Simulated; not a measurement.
According to plane-wave PAW PBE, CdTe in the zinc blende structure (F-43m) relaxes to a = 6.619 Å. Cd has 4 nearest neighbours from 2.87 Å (tetrahedral); Te has 4 nearest neighbours from 2.87 Å (tetrahedral). Against the elements it lies at -0.46 eV/atom, with no fitted shifts.

It is gapped at this level: 0.58 eV (direct). The valence maximum lies at Γ and the conduction minimum at Γ. Gap from PBE with spin–orbit coupling: 0.32 eV. Electrons at the band edge weigh 0.052 mₑ (isotropic).

The bulk modulus is 35.1 GPa.

Measured, for comparison: gap (eV) 1.63 [direct; static lattice; as given in Anna Miglio, Véronique Brousseau-Couture, Emile Godbout et al., npj Computational Materials (2020), arXiv:2011.12765] against 0.58 (0.32 with spin–orbit coupling); a (Å) 6.480 [room temperature; as given in M J Lucero, T M Henderson, G E Scuseria, Journal of Physics Condensed Matter (2012), arXiv:1111.4515] against 6.619; B₀ (GPa) 43.7 [room temperature; as given in arXiv:2303.01780] against 35.1. The calculation is for a static lattice.

The cell was relaxed with PBE under the symmetry of its start. The references are the lowest solids computed at this level, not always the standard phases. Scalar-relativistic: spin–orbit coupling is off unless named, which matters more the heavier the elements.

Potentials: the earlier of the program's two PAW sets.
